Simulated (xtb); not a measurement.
xtb input (GFN2-xTB) for AlF3 in a triplet state, an excited state (the ground state is a closed-shell, trigonal planar singlet):

```bash
xtb mol.xyz --gfn 2 --ohess tight --chrg 0 --uhf 2
```
mol.xyz:
```
4

Al     0.03140698    -0.01017145    -0.03048024
F     -1.39670387    -0.82476547    -0.00302887
F     -0.01282056     1.54931576    -0.60671614
F      1.34809869    -0.62964839     0.63504502
```

Output:

```
           -------------------------------------------------
          |                Calculation Setup                |
           -------------------------------------------------

           -------------------------------------------------
          |                 G F N 2 - x T B                 |
           -------------------------------------------------

        Reference                      10.1021/acs.jctc.8b01176
      * Hamiltonian:
        H0-scaling (s, p, d)           1.850000    2.230000    2.230000
        zeta-weighting                 0.500000
      * Dispersion:
        s8                             2.700000
        a1                             0.520000
        a2                             5.000000
        s9                             5.000000
      * Repulsion:
        kExp                           1.500000    1.000000
        rExp                           1.000000
      * Coulomb:
        alpha                          2.000000
        third order                    shell-resolved
        anisotropic                    true
        a3                             3.000000
        a5                             4.000000
        cn-shift                       1.200000
        cn-exp                         4.000000
        max-rad                        5.000000

          ...................................................
          :                      SETUP                      :
          :.................................................:
          :  # basis functions                  22          :
          :  # atomic orbitals                  21          :
          :  # shells                            9          :
          :  # electrons                        24          :
          :  max. iterations                   250          :
          :  Hamiltonian                  GFN2-xTB          :
          :  restarted?                      false          :
          :  GBSA solvation                  false          :
          :  PC potential                    false          :
          :  electronic temp.          300.0000000     K    :
          :  accuracy                    1.0000000          :
          :  -> integral cutoff          0.2500000E+02      :
          :  -> integral neglect         0.1000000E-07      :
          :  -> SCF convergence          0.1000000E-05 Eh   :
          :  -> wf. convergence          0.1000000E-03 e    :
          :  Broyden damping             0.4000000          :
          :  net charge                          0          :
          :  unpaired electrons                  2          :
          ...................................................

 iter      E             dE          RMSdq      gap      omega  full diag
   1    -15.2913587 -0.152914E+02  0.123E+01    2.12       0.0  T
   2    -15.2311971  0.601617E-01  0.105E+01    2.64       1.0  T
   3    -15.2531908 -0.219937E-01  0.799E+00    3.15       1.0  T
   4    -15.2457962  0.739459E-02  0.444E+00    3.74       1.0  T
   5    -15.1876989  0.580973E-01  0.625E+00    3.95       1.0  T
   6    -15.2186005 -0.309015E-01  0.447E+00    3.99       1.0  T
[...]
     3   9 F    1.016 --     1 Al   0.904
     4   9 F    1.016 --     1 Al   0.905
 ---------------------------------------------------------------------------

Topologies differ in total number of bonds
Writing topology from bond orders to xtbtopo.mol

molecular dipole:
                 x           y           z       tot (Debye)
 q only:        0.421       0.274      -0.021
   full:        0.513       0.333      -0.026       1.556
molecular quadrupole (traceless):
                xx          xy          yy          xz          yz          zz
 q only:        0.075       1.657      -1.124      -1.167       1.779       1.049
  q+dip:        0.152       1.893      -1.226      -1.276       1.929       1.073
   full:        0.180       2.639      -1.762      -1.822       2.762       1.582

           -------------------------------------------------
          |                Geometry Summary                 |
           -------------------------------------------------

      molecular mass/u    :       83.9767480
   center of mass at/Å    :        0.0307938       0.0460388      -0.0032133
  moments of inertia/u·Å² :        0.4242442E+02   0.1188290E+03   0.1612534E+03
rotational constants/cm⁻¹ :        0.3973568E+00   0.1418646E+00   0.1045412E+00

           -------------------------------------------------
          |               Frequency Printout                |
           -------------------------------------------------
 projected vibrational frequencies (cm⁻¹)
eigval :       -0.00    -0.00    -0.00    -0.00     0.00     0.00
eigval :       84.92    95.13   172.93   369.76   490.62   530.60
 reduced masses (amu)
   1: 19.60   2: 21.22   3: 21.37   4: 20.22   5: 19.20   6: 21.28   7: 23.46   8: 19.98
   9: 21.22  10: 19.32  11: 23.19  12: 21.88
 IR intensities (km·mol⁻¹)
   1:  0.08   2:  0.07   3:  0.37   4:  0.24   5:  1.61   6:  0.79   7:  6.69   8:  1.64
   9:  6.19  10:  0.50  11:  0.94  12: 16.07
 Raman intensities (Ä⁴*amu⁻¹)
   1:  0.00   2:  0.00   3:  0.00   4:  0.00   5:  0.00   6:  0.00   7:  0.00   8:  0.00
   9:  0.00  10:  0.00  11:  0.00  12:  0.00
 output can be read by thermo (or use thermo option).
 writing <g98.out> molden fake output.
 recommended (thermochemical) frequency scaling factor: 1.0
           -------------------------------------------------
          |             Thermodynamic Functions             |
           -------------------------------------------------

c2v symmetry found (for desy threshold:  0.10E+00) used in thermo

          ...................................................
          :                      SETUP                      :
          :.................................................:
          :  # frequencies                           6      :
          :  # imaginary freq.                       0      :
          :  linear?                             false      :
          :  only rotor calc.                    false      :
          :  symmetry                              c2v      :
          :  rotational number                       2      :
          :  scaling factor                  1.0000000      :
          :  rotor cutoff                   50.0000000 cm⁻¹ :
          :  imag. cutoff                  -20.0000000 cm⁻¹ :
Note: The following floating-point exceptions are signalling: IEEE_UNDERFLOW_FLAG IEEE_DENORMAL
normal termination of xtb
          :.................................................:

    mode    ω/cm⁻¹     T·S(HO)/kcal·mol⁻¹    T·S(FR)/kcal·mol⁻¹   T·S(vib)
   ------------------------------------------------------------------------
       1     84.92    -1.12518 ( 89.27%)    -0.89910 ( 10.73%)    -1.10092
       2     95.13    -1.05896 ( 92.91%)    -0.86552 (  7.09%)    -1.04524
       3    172.93    -0.71659 ( 99.31%)    -0.68869 (  0.69%)    -0.71639
   ------------------------------------------------------------------------

   temp. (K)  partition function   enthalpy   heat capacity  entropy
                                   cal/mol     cal/K/mol   cal/K/mol   J/K/mol
 298.15  VIB   20.5                 1810.935      9.598     11.950
         ROT  0.344E+05              888.752      2.981     23.742
         INT  0.707E+06             2699.688     12.579     35.692
         TR   0.745E+27             1481.254      4.968     39.180
         TOT                        4180.9416    17.5469    74.8716   313.2628

       T/K    H(0)-H(T)+PV         H(T)/Eh          T*S/Eh         G(T)/Eh
   ------------------------------------------------------------------------
    298.15    0.666275E-02    0.106358E-01    0.355739E-01   -0.249382E-01
   ------------------------------------------------------------------------

         :::::::::::::::::::::::::::::::::::::::::::::::::::::
         ::                  THERMODYNAMIC                  ::
         :::::::::::::::::::::::::::::::::::::::::::::::::::::
         :: total free energy         -15.333057537671 Eh   ::
         ::.................................................::
         :: total energy              -15.308119386242 Eh   ::
         :: zero point energy           0.003973011373 Eh   ::
         :: G(RRHO) w/o ZPVE           -0.028911162802 Eh   ::
         :: G(RRHO) contrib.           -0.024938151429 Eh   ::
         :::::::::::::::::::::::::::::::::::::::::::::::::::::

optimized geometry written to: xtbopt.xyz

           -------------------------------------------------
          | TOTAL ENERGY              -15.308119386242 Eh   |
          | TOTAL ENTHALPY            -15.297483620263 Eh   |
          | TOTAL FREE ENERGY         -15.333057537671 Eh   |
          | GRADIENT NORM               0.000287175073 Eh/α |
          | HOMO-LUMO GAP               4.048709399388 eV   |
           -------------------------------------------------

------------------------------------------------------------------------
------------------------------------------------------------------------
 total:
 SCF:
 ANC optimizer:
 analytical hessian:
```
